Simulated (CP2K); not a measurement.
**C2H4O (oxirane) at AM1**

Aim: the vertical ionisation energy of C2H4O (oxirane) at AM1, from 2 runs. 

Program for the calculation: CP2K 2026.2.

4 further runs of the same task are left out: 4 that didn't finish.

**Measured values to compare with.**

NIST CCCBDB quotes, for the gas: dipole moment 1.89 D.

How close the calculation comes is told below.

### Step 1. The molecule

C2H4O has 7 atoms, charge 0, and is taken as a singlet. As SMILES, `C1CO1`. The shape is that of a PBE0-D4/def2-TZVP optimisation.

Bond lengths: C1–C2 1.458 Å, C1–O3 1.416 Å, C2–O3 1.416 Å, C1–H4 1.087 Å, C1–H5 1.087 Å, C2–H6 1.087 Å, C2–H7 1.087 Å. Some angles: C1–C2–O3 59.0°, C2–C1–O3 59.0°, C1–O3–C2 62.0°, C1–C2–H6 119.5°, C1–C2–H7 119.5°, O3–C2–H6 115.3°, O3–C2–H7 115.3°, C2–C1–H4 119.5°, C2–C1–H5 119.5°, O3–C1–H4 115.3°.

### Step 2. A single-point energy at AM1

Contents of molecule.xyz:

```xyz
7

C     -0.604500    -0.272900    -0.303700
C      0.650000     0.164200     0.297000
O     -0.339900     1.100600    -0.086300
H     -0.619200    -0.584700    -1.344900
H     -1.378400    -0.703100     0.326900
H      0.797000     0.054800     1.368500
H      1.556200     0.173200    -0.303300
```

Contents of molecule.inp:

```
&GLOBAL
    PROJECT molecule
    RUN_TYPE ENERGY
    PRINT_LEVEL MEDIUM
&END GLOBAL

&FORCE_EVAL
    METHOD QS
    &DFT
        CHARGE 0
        MULTIPLICITY 1
        &QS
            METHOD AM1
            EPS_DEFAULT 1.0E-10
            &SE
                &COULOMB
                    CUTOFF [angstrom] 50
                    RC_RANGE [angstrom] 0
                &END COULOMB
                &EXCHANGE
                    CUTOFF [angstrom] 50
                    RC_RANGE [angstrom] 0
                &END EXCHANGE
            &END SE
        &END QS
        &POISSON
            PERIODIC NONE
            POISSON_SOLVER ANALYTIC
        &END POISSON
        &SCF
            SCF_GUESS ATOMIC
            EPS_SCF 1.0E-07
            MAX_SCF 150
            ADDED_MOS 2
            &DIAGONALIZATION
                ALGORITHM STANDARD
            &END DIAGONALIZATION
            &MIXING
                METHOD DIRECT_P_MIXING
                ALPHA 0.4
            &END MIXING
        &END SCF
        &PRINT
            &MOMENTS
                PERIODIC F
                REFERENCE COM
                MAX_MOMENT 1
            &END MOMENTS
            &MO ON
                ENERGIES T
                OCCUPATION_NUMBERS T
                NDIGITS 6
                &EACH
                    QS_SCF 0
                &END EACH
                ADD_LAST NUMERIC
            &END MO
            &HIRSHFELD OFF
            &END HIRSHFELD
        &END PRINT
    &END DFT
    &SUBSYS
        &CELL
            ABC [angstrom] 18.9 17.8 18.7
            PERIODIC NONE
        &END CELL
        &TOPOLOGY
            COORD_FILE_NAME molecule.xyz
            COORD_FILE_FORMAT XYZ
            &CENTER_COORDINATES
            &END CENTER_COORDINATES
        &END TOPOLOGY
    &END SUBSYS
&END FORCE_EVAL
```

Run with:

```bash
$ OMP_NUM_THREADS=1 cp2k.psmp molecule.inp > molecule.out
```

The program printed, cut to the lines that bear on the results:

```text
CP2K| version string:                                       CP2K version 2026.2
[...]
 GLOBAL| Method name                                                        CP2K
[...]
 GLOBAL| Run type                                                         ENERGY
[...]
                             - Atoms:                                          7
[...]
                             - Spherical basis functions:                     16
[...]
 Number of electrons:                                                         18
[...]
     1 P_Mix/Diag. 0.40E+00    0.0     0.78471153       -18.1069406010 -1.81E+01
[...]
    17 DIIS/Diag.  0.27E-07    0.0     0.00000003       -23.1545433059 -4.62E-14
  *** SCF run converged in    17 steps ***
  Core-core repulsion energy [eV]:                            969.92432866640127
  Core Hamiltonian energy [eV]:                             -1007.42981471066071
  Two-electron integral energy [eV]:                        -1185.12335975110841
  Electronic energy [eV]:                                   -1599.99149458621469
  Total energy [eV]:                                         -630.06716591981365
  Atomic reference energy [eV]:                               629.75794637273179
  Heat of formation [kcal/mol]:                                -7.13077272100987
[...]
 SE_DIPOLE| Moment [Debye]         -0.56753524       1.80744186      -0.12985817
 SE_DIPOLE| Derivative [a.u.]       0.00000000       0.00000000       0.00000000
 ENERGY| Total FORCE_EVAL ( QS ) energy [hartree]            -23.154543305889444
[...]
```

Wall time 0.2 s (1 thread of Arm Neoverse V2, shared host).

### Step 3. The doublet cation, same level

molecule.xyz is that of step 2.

Contents of qs.inp:

```
&FORCE_EVAL
   METHOD QS
   &DFT
      CHARGE 1
      MULTIPLICITY 2
      SPIN_POLARIZED T
      ! Quickstep
      &QS
         METHOD AM1
         EPS_DEFAULT 1.0E-10
         &SE
            &COULOMB
               CUTOFF [angstrom] 50
               RC_RANGE [angstrom] 0
            &END COULOMB
            &EXCHANGE
               CUTOFF [angstrom] 50
               RC_RANGE [angstrom] 0
            &END EXCHANGE
         &END SE
      &END QS
      &POISSON
         PERIODIC NONE
         POISSON_SOLVER ANALYTIC
      &END POISSON
      &SCF
         SCF_GUESS ATOMIC
         EPS_SCF 1.0E-07
         MAX_SCF 40
         &OT
            MINIMIZER CG
            PRECONDITIONER FULL_SINGLE_INVERSE
         &END OT
         &OUTER_SCF
            EPS_SCF 1.0E-07
            MAX_SCF 10
         &END OUTER_SCF
      &END SCF
      &PRINT
         &MOMENTS
            PERIODIC F
            REFERENCE COM
            MAX_MOMENT 1
         &END MOMENTS
         &MO_CUBES
            NLUMO 3
            NHOMO -1
            WRITE_CUBE F
         &END MO_CUBES
         &HIRSHFELD OFF
         &END HIRSHFELD
      &END PRINT
   &END DFT
   ! structure
   &SUBSYS
      &CELL
         ABC 18.9 17.8 18.7
         PERIODIC NONE
      &END CELL
      &TOPOLOGY
         COORD_FILE_NAME molecule.xyz
         COORD_FILE_FORMAT XYZ
         &CENTER_COORDINATES
         &END CENTER_COORDINATES
      &END TOPOLOGY
   &END SUBSYS
&END FORCE_EVAL
&GLOBAL
   PROJECT_NAME qs
   RUN_TYPE ENERGY
   PRINT_LEVEL MEDIUM
&END GLOBAL
```

Run with:

```bash
$ OMP_NUM_THREADS=1 cp2k.psmp -i qs.inp -o qs.out
```

The program printed, cut to the lines that bear on the results:

```text
CP2K| version string:                                       CP2K version 2026.2
[...]
 GLOBAL| Method name                                                        CP2K
[...]
 GLOBAL| Run type                                                         ENERGY
[...]
                             - Atoms:                                          7
[...]
                             - Spherical basis functions:                     16
[...]
 Number of electrons:                                                          9
[...]
     1 OT CG       0.80E-01    0.0     0.24753930       -18.5067071597 -1.85E+01
[...]
    19 OT CG       0.62E+00    0.0     0.00000009       -22.7611414646 -1.36E-12
  *** SCF run converged in    19 steps ***
  Core-core repulsion energy [eV]:                            969.92432866640127
  Core Hamiltonian energy [eV]:                              -963.58981949212500
  Two-electron integral energy [eV]:                        -1251.39333316043007
  Electronic energy [eV]:                                   -1589.28648607234004
  Total energy [eV]:                                         -619.36215740593889
  Atomic reference energy [eV]:                               629.75794637273179
  Heat of formation [kcal/mol]:                               239.73260771302444
[...]
 SE_DIPOLE| Moment [Debye]         -0.43392771       1.38127615      -0.09949736
 SE_DIPOLE| Derivative [a.u.]       0.00000000       0.00000000       0.00000000
 *** WARNING in qs_scf_post_se.F:140 :: Printing of MO cube files not ***
 *** implemented for Semi-Empirical method.                           ***
 ENERGY| Total FORCE_EVAL ( QS ) energy [hartree]            -22.761141464575317
[...]
```

Run time: 1 s. Hardware: 1 thread of Arm Neoverse V2, shared host.

### Step 4. Outcome

At AM1:

| quantity | value |
| --- | --- |
| singlet C2H4O: total energy | -23.15454 Eh |
| singlet C2H4O: dipole moment | 1.90 D |
| singlet C2H4O: HOMO energy | -11.40 eV |
| singlet C2H4O: LUMO energy | 2.83 eV |
| singlet C2H4O: HOMO–LUMO gap | 14.23 eV |
| singlet C2H4O: heat of formation | -7.1 kcal/mol |
| doublet cation: total energy | -22.76114 Eh |
| doublet cation: heat of formation | 239.7 kcal/mol |
| vertical ionisation energy (to the doublet cation) | 10.705 eV |

What this shows: The vertical ionisation energy comes to 10.71 eV (247 kcal/mol). Experiment gives 1.89 D for the dipole moment (NIST CCCBDB), so the computed value is within 0.01 D.
